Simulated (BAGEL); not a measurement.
**C2H6O2S (dimethyl sulfone) at HF/3-21G (density fitting with cc-pvqz-jkfit)**

What is the vertical ionisation energy of C2H6O2S (dimethyl sulfone) at HF/3-21G (density fitting with cc-pvqz-jkfit)? 

The results are computed with BAGEL 1.2.2.

4 further runs of the same task are left out: 2 that didn't finish, 2 set aside as unsound or not needed. Runs told in other sessions of the task aren't counted.

**What was measured.**

From NIST CCCBDB, for the gas: dipole moment 4.49 D.

The runs below are set against these values where they give the same quantity.

**1. The structure to begin with**

The species is C2H6O2S (11 atoms), meant as a singlet with charge 0. SMILES: `CS(C)(=O)=O`. The coordinates come from a PBE0-D4/def2-TZVP relaxation.

Bond lengths: C1–S2 1.771 Å, S2–C3 1.771 Å, S2–O4 1.437 Å, S2–O5 1.437 Å, C1–H6 1.089 Å, C1–H7 1.089 Å, C1–H8 1.090 Å, C3–H9 1.089 Å, C3–H10 1.090 Å, C3–H11 1.089 Å. Some angles: C1–S2–C3 103.7°, C1–S2–O4 107.9°, C1–S2–O5 107.9°, C3–S2–O4 107.9°, C3–S2–O5 107.9°, O4–S2–O5 120.2°, S2–C1–H6 109.7°, S2–C1–H7 109.7°, S2–C1–H8 105.6°, S2–C3–H9 109.7°.

**2. The energy at HF/3-21G (density fitting with cc-pvqz-jkfit)**

Input file hf.json:

```json
{ "bagel" : [

{
  "title" : "molecule",
  "basis" : "3-21g",
  "df_basis" : "cc-pvqz-jkfit",
  "angstrom" : true,
  "geometry" : [
    { "atom" : "C", "xyz" : [      -1.395080,       0.218240,       0.226770 ] },
    { "atom" : "S", "xyz" : [       0.130930,       0.378630,      -0.657560 ] },
    { "atom" : "C", "xyz" : [       1.285050,      -0.536410,       0.325900 ] },
    { "atom" : "O", "xyz" : [      -0.013600,      -0.299900,      -1.915670 ] },
    { "atom" : "O", "xyz" : [       0.519040,       1.761480,      -0.622830 ] },
    { "atom" : "H", "xyz" : [      -1.292500,       0.658370,       1.217690 ] },
    { "atom" : "H", "xyz" : [      -1.678920,      -0.831870,       0.280330 ] },
    { "atom" : "H", "xyz" : [      -2.130180,       0.774970,      -0.355220 ] },
    { "atom" : "H", "xyz" : [       1.361640,      -0.086370,       1.314720 ] },
    { "atom" : "H", "xyz" : [       2.239660,      -0.458440,      -0.195310 ] },
    { "atom" : "H", "xyz" : [       0.973950,      -1.578680,       0.381180 ] }
  ]
},

{ "title" : "hf" },

{ "title" : "print", "file" : "orbitals.molden", "orbitals" : true }

]}
```

On the command line:

```bash
BAGEL_NUM_THREADS=1 BAGEL hf.json > hf.out
```

Standard output:

```text
* using 1 threads per process

  ===============================================================
  ===============================================================

  *** Geometry ***

  { "atom" : "C", "xyz" : [     -2.636319,      0.412414,      0.428533 ] },
  { "atom" : "S", "xyz" : [      0.247422,      0.715507,     -1.242608 ] },
  { "atom" : "C", "xyz" : [      2.428393,     -1.013668,      0.615862 ] },
  { "atom" : "O", "xyz" : [     -0.025700,     -0.566729,     -3.620092 ] },
  { "atom" : "O", "xyz" : [      0.980843,      3.328715,     -1.176978 ] },
  { "atom" : "H", "xyz" : [     -2.442471,      1.244139,      2.301101 ] },
  { "atom" : "H", "xyz" : [     -3.172699,     -1.572006,      0.529747 ] },
  { "atom" : "H", "xyz" : [     -4.025457,      1.464481,     -0.671269 ] },
  { "atom" : "H", "xyz" : [      2.573127,     -0.163216,      2.484461 ] },
  { "atom" : "H", "xyz" : [      4.232344,     -0.866326,     -0.369082 ] },
  { "atom" : "H", "xyz" : [      1.840499,     -2.983273,      0.720326 ] },

  Number of auxiliary basis functions:      878

  Since a DF basis is specified, we compute 2- and 3-index integrals:
    o Being stored without compression. Storage requirement is 0.026 GB

  Number of basis functions:       61
  Number of electrons      :       50

    * METHOD: MOLECULE                             0.94

  *** RHF ***

  === Nuclear Repulsion ===
   276.1421133428

      * DIIS with orbital gradients will be used.

  === RHF iteration (3-21g) ===
      0       -622.71722018          0.02609761           0.15
      1       -622.89406207          0.01648733           0.14
      2       -622.98406419          0.00173132           0.14
      3       -622.98550053          0.00057349           0.14
      4       -622.98569057          0.00014650           0.14
      5       -622.98571556          0.00003041           0.14
      6       -622.98571667          0.00000693           0.14
      7       -622.98571671          0.00000213           0.14
      8       -622.98571672          0.00000054           0.15
      9       -622.98571672          0.00000025           0.14
     10       -622.98571672          0.00000006           0.14
     11       -622.98571672          0.00000002           0.14
     12       -622.98571672          0.00000001           0.14
    * SCF iteration converged.

    * Permanent dipole moment:
           (    0.375421,     1.085536,    -1.885473) a.u.

    * METHOD: HF                                   2.11

    * METHOD: PRINT                                0.01

  ===============================================================
```

Run time: 3.3 s. Hardware: 1 thread of Arm Neoverse V1, shared host; peak memory 0.14 GiB.

**3. The doublet cation at the same level**

Input file job.json:

```json
{ "bagel": [

{
  "title": "molecule",
  "basis": "3-21g",
  "df_basis": "cc-pvqz-jkfit",
  "angstrom": true,
  "geometry": [
    { "atom": "C", "xyz": [   -1.395080,    0.218240,    0.226770 ] },
    { "atom": "S", "xyz": [    0.130930,    0.378630,   -0.657560 ] },
    { "atom": "C", "xyz": [    1.285050,   -0.536410,    0.325900 ] },
    { "atom": "O", "xyz": [   -0.013600,   -0.299900,   -1.915670 ] },
    { "atom": "O", "xyz": [    0.519040,    1.761480,   -0.622830 ] },
    { "atom": "H", "xyz": [   -1.292500,    0.658370,    1.217690 ] },
    { "atom": "H", "xyz": [   -1.678920,   -0.831870,    0.280330 ] },
    { "atom": "H", "xyz": [   -2.130180,    0.774970,   -0.355220 ] },
    { "atom": "H", "xyz": [    1.361640,   -0.086370,    1.314720 ] },
    { "atom": "H", "xyz": [    2.239660,   -0.458440,   -0.195310 ] },
    { "atom": "H", "xyz": [    0.973950,   -1.578680,    0.381180 ] }
  ]
},
{ "title": "uhf", "charge": 1, "nopen": 1 },
{ "title": "print", "file": "orbitals.molden", "orbitals": true }

]}
```

On the command line:

```bash
BAGEL_NUM_THREADS=1 BAGEL job.json > job.out
```

Standard output:

```text
* using 1 threads per process

  ===============================================================
  ===============================================================

  *** Geometry ***

  { "atom" : "C", "xyz" : [     -2.636319,      0.412414,      0.428533 ] },
  { "atom" : "S", "xyz" : [      0.247422,      0.715507,     -1.242608 ] },
  { "atom" : "C", "xyz" : [      2.428393,     -1.013668,      0.615862 ] },
  { "atom" : "O", "xyz" : [     -0.025700,     -0.566729,     -3.620092 ] },
  { "atom" : "O", "xyz" : [      0.980843,      3.328715,     -1.176978 ] },
  { "atom" : "H", "xyz" : [     -2.442471,      1.244139,      2.301101 ] },
  { "atom" : "H", "xyz" : [     -3.172699,     -1.572006,      0.529747 ] },
  { "atom" : "H", "xyz" : [     -4.025457,      1.464481,     -0.671269 ] },
  { "atom" : "H", "xyz" : [      2.573127,     -0.163216,      2.484461 ] },
  { "atom" : "H", "xyz" : [      4.232344,     -0.866326,     -0.369082 ] },
  { "atom" : "H", "xyz" : [      1.840499,     -2.983273,      0.720326 ] },

  Number of auxiliary basis functions:      878

  Since a DF basis is specified, we compute 2- and 3-index integrals:
    o Being stored without compression. Storage requirement is 0.026 GB

  Number of basis functions:       61
  Number of electrons      :       50

    * METHOD: MOLECULE                             0.95

  *** Open-shell HF ***

  === Nuclear Repulsion ===
   276.1421133428

      * DIIS with orbital gradients will be used.

  === UHF iteration (3-21g) ===
      0       -622.29727553          0.05092455           0.27
      1       -622.48758720          0.03539798           0.28
      2       -622.54973776          0.02518242           0.28
      3       -622.60201158          0.00169241           0.28
      4       -622.60388048          0.00089463           0.31
      5       -622.60450635          0.00040350           0.29
      6       -622.60465433          0.00010126           0.28
      7       -622.60466422          0.00003799           0.29
      8       -622.60466628          0.00001393           0.28
      9       -622.60466688          0.00000665           0.28
     10       -622.60466700          0.00000432           0.28
     11       -622.60466704          0.00000291           0.28
     12       -622.60466706          0.00000294           0.28
     13       -622.60466706          0.00000350           0.28
     14       -622.60466706          0.00000222           0.28
     15       -622.60466706          0.00000139           0.28
     16       -622.60466706          0.00000114           0.26
     17       -622.60466706          0.00000108           0.28
     18       -622.60466706          0.00000109           0.28
     19       -622.60466706          0.00000109           0.28
     20       -622.60466706          0.00000107           0.28
     21       -622.60466706          0.00000108           0.28
     22       -622.60466705          0.00000065           0.27
     23       -622.60466705          0.00000032           0.27
     24       -622.60466705          0.00000010           0.28
     25       -622.60466705          0.00000005           0.28
     26       -622.60466705          0.00000004           0.27
     27       -622.60466705          0.00000004           0.27
     28       -622.60466705          0.00000004           0.30
     29       -622.60466705          0.00000004           0.29
     30       -622.60466705          0.00000004           0.27
     31       -622.60466705          0.00000004           0.27
     32       -622.60466705          0.00000004           0.27
     33       -622.60466705          0.00000004           0.27
     34       -622.60466705          0.00000004           0.27
     35       -622.60466705          0.00000004           0.30
     36       -622.60466705          0.00000003           0.28
     37       -622.60466705          0.00000003           0.27
     38       -622.60466705          0.00000003           0.28
     39       -622.60466705          0.00000003           0.28
     40       -622.60466705          0.00000003           0.28
     41       -622.60466705          0.00000003           0.30
     42       -622.60466705          0.00000002           0.29
     43       -622.60466705          0.00000002           0.27
     44       -622.60466705          0.00000002           0.28
     45       -622.60466705          0.00000002           0.28
     46       -622.60466705          0.00000002           0.28
     47       -622.60466705          0.00000001           0.28
     48       -622.60466705          0.00000001           0.28
     49       -622.60466705          0.00000001           0.28
     50       -622.60466705          0.00000001           0.28
     51       -622.60466705          0.00000001           0.27
     52       -622.60466705          0.00000001           0.27
     53       -622.60466705          0.00000001           0.27
     54       -622.60466705          0.00000001           0.27
     55       -622.60466705          0.00000001           0.27
     56       -622.60466705          0.00000001           0.29
     57       -622.60466705          0.00000001           0.29
     58       -622.60466705          0.00000001           0.28
    * SCF iteration converged.

    * S^2 (UHF) is 0.7744

    * Permanent dipole moment:
           (    0.399769,     1.158012,    -2.011058) a.u.

    * METHOD: UHF                                 16.74

    * METHOD: PRINT                                0.01

  ===============================================================
```

Wall time 18 s (1 thread of Arm Neoverse V1, shared host); peak memory 0.14 GiB.

**4. Summary of results**

Level: HF/3-21G (density fitting with cc-pvqz-jkfit).

```
                                          quantity          value
                     singlet C2H6O2S: total energy  -622.98572 Eh
                    singlet C2H6O2S: dipole moment         5.61 D
                      singlet C2H6O2S: HOMO energy      -11.48 eV
                      singlet C2H6O2S: LUMO energy        6.12 eV
                    singlet C2H6O2S: HOMO–LUMO gap       17.60 eV
                      doublet cation: total energy  -622.60467 Eh
                              doublet cation: ⟨S²⟩          0.774
vertical ionisation energy (to the doublet cation)      10.369 eV
```

**Reading.** Removing an electron at fixed nuclei costs 10.37 eV (1000 kJ/mol). −ε(HOMO) before ionisation, 11.48 eV, is 1.11 eV above this ionisation energy. At HF/3-21G: The measured dipole moment is 4.49 D (NIST CCCBDB); the computed value is 1.12 D (25 %) too high.
